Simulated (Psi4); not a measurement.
**CH2F2 (difluoromethane) at wB97X-V/aug-cc-pVDZ**

What is the vertical electron affinity of CH2F2 (difluoromethane) at wB97X-V/aug-cc-pVDZ? 

The results are computed with Psi4 1.11.

1 further run of the same task is left out (set aside as unsound or not needed).

**What was measured.**

NIST CCCBDB quotes, for the gas: dipole moment 1.97 D.

The runs below are set against these values where they give the same quantity.

### 1 The system as given

CH2F2 has 5 atoms, charge 0, and is taken as a singlet. As SMILES, `FCF`. Geometry: relaxed at PBE0-D4/def2-TZVP.

Bond lengths: F1–C2 1.351 Å, C2–F3 1.351 Å, C2–H4 1.093 Å, C2–H5 1.094 Å. Angles: F1–C2–F3 108.6°, F1–C2–H4 108.8°, F1–C2–H5 108.8°, F3–C2–H4 108.8°, F3–C2–H5 108.8°, H4–C2–H5 113.0°.

### 2 A single-point energy at wB97X-V/aug-cc-pVDZ

input.inp reads:

```
memory 1600 MB

molecule {
  F
  C 1 1.351443
  F 2 1.351453 1 108.62521
  H 2 1.093418 1 108.77661 3 118.2484
  H 2 1.093533 4 113.03468 3 120.9194
  symmetry c1
}

set {
  basis                aug-cc-pVDZ
  puream               true
  e_convergence        1e-09
  d_convergence        1e-08
  scf_type             pk
  dft_radial_points    99
  dft_spherical_points 590
}

energy("wb97x-v")
```

Run with:

```
$ psi4 -n 1 input.inp input.out
```

input.out (excerpt; [...] marks lines left out):

```text
[...]
  Running in c1 symmetry.
[...]
  Nuclear repulsion =   77.468209563384647
[...]
  Multiplicity = 1
[...]
  Nalpha       = 13
  Nbeta        = 13
[...]
    Number of basis functions: 87
[...]
   @RKS iter   1:  -238.89867884706780   -4.52026e-01   3.78104e-03 ADIIS/DIIS
[...]
   @RKS iter  11:  -238.93942392533165   -1.70530e-13   2.14954e-09 DIIS
[...]
    Orbital Energies [Eh]
    ---------------------
    Doubly Occupied:
       1A    -24.802424     2A    -24.802417     3A    -10.449768
       4A     -1.399466     5A     -1.339998     6A     -0.843274
       7A     -0.675913     8A     -0.672184     9A     -0.667143
      10A     -0.547137    11A     -0.532224    12A     -0.523550
      13A     -0.458576
[...]
  @RKS Final Energy:  -238.93942392533165
   => Energetics <=
    Nuclear Repulsion Energy =             77.4682095633846473
    One-Electron Energy =                -484.4443746045259331
    Two-Electron Energy =                 187.2185710351816965
    DFT Exchange-Correlation Energy =     -19.2896530013681122
    Empirical Dispersion Energy =           0.0000000000000000
    VV10 Nonlocal Energy =                  0.1078230819960412
    Total Energy =                       -238.9394239253316528
[...]
 Multipole Moments:
 ------------------------------------------------------------------------------------
     Multipole            Electronic (a.u.)      Nuclear  (a.u.)        Total (a.u.)
 ------------------------------------------------------------------------------------
 L = 1.  Multiply by 2.5417464519 to convert [e a0] to [Debye]
 Dipole X            :          0.0001727           -0.0001513            0.0000214
 Dipole Y            :         -1.5027008            2.1214717            0.6187709
 Dipole Z            :         -1.0793896            1.5237982            0.4444087
 Magnitude           :                                                    0.7618245
[...]
```

Run time: 95 s. Hardware: 1 thread of Intel Xeon Platinum 8259CL at 2.50GHz (Skylake/Cascade Lake), shared host; peak memory 1.1 GiB.

### 3 The doublet anion, same level

ch2f2.xyz reads:

```xyz
5
CH2F2
F     -1.073300     0.191200     0.698300
C      0.010100    -0.016900    -0.082300
F      1.090500    -0.179200     0.713200
H     -0.142700    -0.932900    -0.659500
H      0.165300     0.864200    -0.711100
```

run.py reads:

```python
import numpy as np
from ase.calculators.psi4 import Psi4
from ase.io import read

a = read('ch2f2.xyz')
calc = Psi4(atoms=a, method='wb97x-v', basis='aug-cc-pVDZ', memory='1600MB', num_threads=1, charge=-1, multiplicity=2, label='ch2f2', reference='uks')
calc.psi4.set_options({'puream': True, 'e_convergence': 1e-09, 'd_convergence': 1e-08, 'scf_type': 'pk', 'dft_radial_points': 99, 'dft_spherical_points': 590, 'maxiter': 100})
a.calc = calc

print(f'energy: {a.get_potential_energy():.6f} eV')
```

Run with:

```
$ python run.py
```

ch2f2.dat (excerpt; [...] marks lines left out):

```text
[...]
  Running in c1 symmetry.
[...]
  Nuclear repulsion =   77.468210530799951
[...]
  Multiplicity = 2
[...]
  Nalpha       = 14
  Nbeta        = 13
[...]
    Number of basis functions: 87
[...]
   @UKS iter   1:  -238.64407014757771   -1.97417e-01   6.05478e-03 DIIS/ADIIS
[...]
   @UKS iter  14:  -238.90876830421311   -7.61702e-12   5.48210e-09 DIIS
[...]
   @S^2 Observed:                7.501484229E-01
[...]
    Orbital Energies [Eh]
    ---------------------
    Alpha Occupied:
       1A    -24.664260     2A    -24.664253     3A    -10.298122
       4A     -1.260812     5A     -1.201898     6A     -0.699150
       7A     -0.531953     8A     -0.530276     9A     -0.529484
      10A     -0.410170    11A     -0.392609    12A     -0.386717
      13A     -0.313864    14A      0.029248
    Alpha Virtual:
      15A      0.140614    16A      0.186685    17A      0.187146
      18A      0.254255    19A      0.274291    20A      0.345650
      21A      0.352293    22A      0.363521    23A      0.367871
      24A      0.373579    25A      0.390750    26A      0.403260
[...]
  @UKS Final Energy:  -238.90876830421311
   => Energetics <=
    Nuclear Repulsion Energy =             77.4682105307999507
    One-Electron Energy =                -488.0745975115150372
    Two-Electron Energy =                 190.8942788653742468
    DFT Exchange-Correlation Energy =     -19.3071934815141191
    Empirical Dispersion Energy =           0.0000000000000000
    VV10 Nonlocal Energy =                  0.1105332926418748
    Total Energy =                       -238.9087683042131118
[...]
 Multipole Moments:
 ------------------------------------------------------------------------------------
     Multipole            Electronic (a.u.)      Nuclear  (a.u.)        Total (a.u.)
 ------------------------------------------------------------------------------------
 L = 1.  Multiply by 2.5417464519 to convert [e a0] to [Debye]
 Dipole X            :         -0.0108908            0.0050676           -0.0058232
 Dipole Y            :          0.1639548           -0.0757344            0.0882204
 Dipole Z            :          5.6389712           -2.6109082            3.0280631
 Magnitude           :                                                    3.0293535
[...]
```

The script printed:

```text
energy: -6501.038719 eV
```

It took 2.1 min on 1 thread of Intel Xeon Platinum 8259CL at 2.50GHz (Skylake/Cascade Lake), shared host; peak memory 1.1 GiB.

### 4 What came out

Level: wB97X-V/aug-cc-pVDZ.

```
                                         quantity          value
                      singlet CH2F2: total energy  -238.93942 Eh
                     singlet CH2F2: dipole moment         1.94 D
                       singlet CH2F2: HOMO energy      -12.48 eV
                       singlet CH2F2: LUMO energy        0.97 eV
                     singlet CH2F2: HOMO–LUMO gap       13.45 eV
                      doublet anion: total energy  -238.90877 Eh
doublet anion: HOMO energy (highest over α and β)        0.80 eV
 doublet anion: LUMO energy (lowest over α and β)        3.83 eV
                              doublet anion: ⟨S²⟩          0.750
vertical electron affinity (to the doublet anion)      -0.834 eV
```

**Reading.** The anion lies 0.83 eV (19.2 kcal/mol) above the neutral: the electron isn't bound at this level, and such a value depends on the basis. At wB97X-V/aug-cc-pVDZ: Experiment gives 1.97 D for the dipole moment (NIST CCCBDB), so the computed value is 0.03 D (1.7 %) too low. The HOMO (doublet anion) lies at positive energy, 0.80 eV; only total energies tell whether the electron is bound.
